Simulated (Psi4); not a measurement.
**OCS (carbonyl sulfide): wB97M-V/def2-TZVP**

What is the vertical singlet–triplet gap of OCS (carbonyl sulfide) at wB97M-V/def2-TZVP? 

Program for the calculation: Psi4 1.11.

4 further runs of the same task are left out: 1 that didn't finish, 3 set aside as unsound or not needed.

**Measured values to compare with.**

NIST CCCBDB quotes, for the gas: dipole moment 0.71 D.

The results are compared with them further down.

### 1 Starting point

OCS has 3 atoms, charge 0, and is taken as a singlet. SMILES: `O=C=S`. The shape is that of a PBE0-D4/def2-TZVP optimisation.

Bond lengths: O1–C2 1.152 Å, C2–S3 1.558 Å. Angles: O1–C2–S3 180.0°.

### 2 A single-point energy at wB97M-V/def2-TZVP

run.py

```python
import psi4

psi4.set_memory(2200000000)
psi4.set_num_threads(1)
psi4.core.set_output_file('cos.out', False)

molecule = psi4.geometry("""
0 1
O      0.921990     0.684410     0.582150
C      0.096740     0.071800     0.061080
S     -1.018720    -0.756210    -0.643230
symmetry c1
no_reorient
no_com
""")

psi4.set_options({
    'basis': 'def2-TZVP',
    'puream': True,
    'e_convergence': 1e-09,
    'd_convergence': 1e-08,
    'scf_type': 'pk',
    'dft_radial_points': 99,
    'dft_spherical_points': 590,
})

e = psi4.energy('wb97m-v', molecule=molecule)
print('E =', round(e, 9))
```

Command:

```console
python run.py
```

cos.out:

```text
[...]
  Running in c1 symmetry.
[...]
  Nuclear repulsion =   79.654995893813862
[...]
  Multiplicity = 1
[...]
  Nalpha       = 15
  Nbeta        = 15
[...]
    Number of basis functions: 99
[...]
   @RKS iter   1:  -511.47202038537847   -4.46287e-01   5.20083e-03 ADIIS/DIIS
[...]
   @RKS iter  11:  -511.55250402366994   -4.49063e-12   2.81048e-09 DIIS
[...]
    Orbital Energies [Eh]
    ---------------------
    Doubly Occupied:
       1A    -89.216983     2A    -19.418418     3A    -10.509991
       4A     -8.147148     5A     -6.057224     6A     -6.051240
       7A     -6.051240     8A     -1.276571     9A     -0.945506
      10A     -0.667271    11A     -0.593645    12A     -0.593645
      13A     -0.575630    14A     -0.395157    15A     -0.395157
[...]
  @RKS Final Energy:  -511.55250402366994
   => Energetics <=
    Nuclear Repulsion Energy =             79.6549958938138616
    One-Electron Energy =                -861.8806894846602518
    Two-Electron Energy =                 300.4761746383792342
    DFT Exchange-Correlation Energy =     -29.9274666471559421
    Empirical Dispersion Energy =           0.0000000000000000
    VV10 Nonlocal Energy =                  0.1244815759531266
    Total Energy =                       -511.5525040236699397
[...]
 Multipole Moments:
 ------------------------------------------------------------------------------------
     Multipole            Electronic (a.u.)      Nuclear  (a.u.)        Total (a.u.)
 ------------------------------------------------------------------------------------
 L = 1.  Multiply by 2.5417464519 to convert [e a0] to [Debye]
 Dipole X            :         15.5727309          -15.7662874           -0.1935565
 Dipole Y            :         11.5599186          -11.7036030           -0.1436844
 Dipole Z            :          9.8328640           -9.9550772           -0.1222133
 Magnitude           :                                                    0.2702691
[...]
```

Standard output:

```text
E = -511.552504024
```

It took 40 s on 1 thread of AMD EPYC 7B13 (Zen 3), shared host; peak memory 0.99 GiB.

### 3 The triplet

run_ase.py

```python
import numpy as np
from ase.calculators.psi4 import Psi4
from ase import Atoms

mol = Atoms(['O', 'C', 'S'], positions=[
    [0.921990, 0.684410, 0.582150],
    [0.096740, 0.071800, 0.061080],
    [-1.018720, -0.756210, -0.643230],
])
calc = Psi4(atoms=mol, method='wb97m-v', basis='def2-TZVP', memory='2200MB', num_threads=1, charge=0, multiplicity=3, label='psi4-calc', reference='uks')
calc.psi4.set_options({'puream': True, 'e_convergence': 1e-09, 'd_convergence': 1e-08, 'scf_type': 'pk', 'dft_radial_points': 99, 'dft_spherical_points': 590, 'maxiter': 100})
mol.calc = calc

print(f'energy: {mol.get_potential_energy():.6f} eV')
```

Command:

```console
python run_ase.py
```

psi4-calc.dat:

```text
[...]
  Running in c1 symmetry.
[...]
  Nuclear repulsion =   79.654995893813847
[...]
  Multiplicity = 3
[...]
  Nalpha       = 16
  Nbeta        = 14
[...]
    Number of basis functions: 99
[...]
   @UKS iter   1:  -511.26194830767599   -2.36215e-01   5.25664e-03 DIIS/ADIIS
[...]
   @UKS iter  17:  -511.36244799279115   -1.81899e-11   6.91490e-09 DIIS
[...]
   @S^2 Observed:                2.004743334E+00
[...]
    Orbital Energies [Eh]
    ---------------------
    Alpha Occupied:
       1A    -89.269781     2A    -19.395703     3A    -10.426382
       4A     -8.194383     5A     -6.110641     6A     -6.101532
       7A     -6.095668     8A     -1.252857     9A     -0.971878
      10A     -0.662279    11A     -0.599192    12A     -0.590698
      13A     -0.574348    14A     -0.462970    15A     -0.418893
      16A     -0.206167
    Alpha Virtual:
      17A      0.064334    18A      0.102652    19A      0.159011
      20A      0.203097    21A      0.272172    22A      0.273409
      23A      0.349376    24A      0.354331    25A      0.363836
[...]
  @UKS Final Energy:  -511.36244799279115
   => Energetics <=
    Nuclear Repulsion Energy =             79.6549958938138474
    One-Electron Energy =                -861.5799495921085054
    Two-Electron Energy =                 300.3883595619468565
    DFT Exchange-Correlation Energy =     -29.9503896672461600
    Empirical Dispersion Energy =           0.0000000000000000
    VV10 Nonlocal Energy =                  0.1245358108028209
    Total Energy =                       -511.3624479927911466
[...]
 Multipole Moments:
 ------------------------------------------------------------------------------------
     Multipole            Electronic (a.u.)      Nuclear  (a.u.)        Total (a.u.)
 ------------------------------------------------------------------------------------
 L = 1.  Multiply by 2.5417464519 to convert [e a0] to [Debye]
 Dipole X            :         -0.4719425           -0.0137852           -0.4857276
 Dipole Y            :         -0.3503210           -0.0102329           -0.3605539
 Dipole Z            :         -0.2979879           -0.0087041           -0.3066920
 Magnitude           :                                                    0.6782259
[...]
```

Standard output:

```text
energy: -13914.880971 eV
```

Run time: 70 s. Hardware: 1 thread of AMD EPYC 7B13 (Zen 3), shared host; peak memory 1 GiB.

### 4 Summary of results

Level: wB97M-V/def2-TZVP.

| quantity | value |
| --- | --- |
| singlet: total energy | -511.55250 Eh |
| singlet: dipole moment | 0.69 D |
| singlet: HOMO energy | -10.75 eV |
| singlet: LUMO energy | 1.46 eV |
| singlet: HOMO–LUMO gap | 12.21 eV |
| triplet: total energy | -511.36245 Eh |
| triplet: dipole moment | 1.72 D |
| triplet: HOMO energy (highest over α and β) | -5.61 eV |
| triplet: LUMO energy (lowest over α and β) | -3.71 eV |
| triplet: ⟨S²⟩ | 2.005 |
| vertical energy of the triplet above the singlet | 5.172 eV |

At this shape the triplet lies 5.17 eV (119 kcal/mol) above the singlet. At wB97M-V/def2-TZVP: The measured dipole moment is 0.71 D (NIST CCCBDB); the computed value is 0.02 D (3 %) too low.
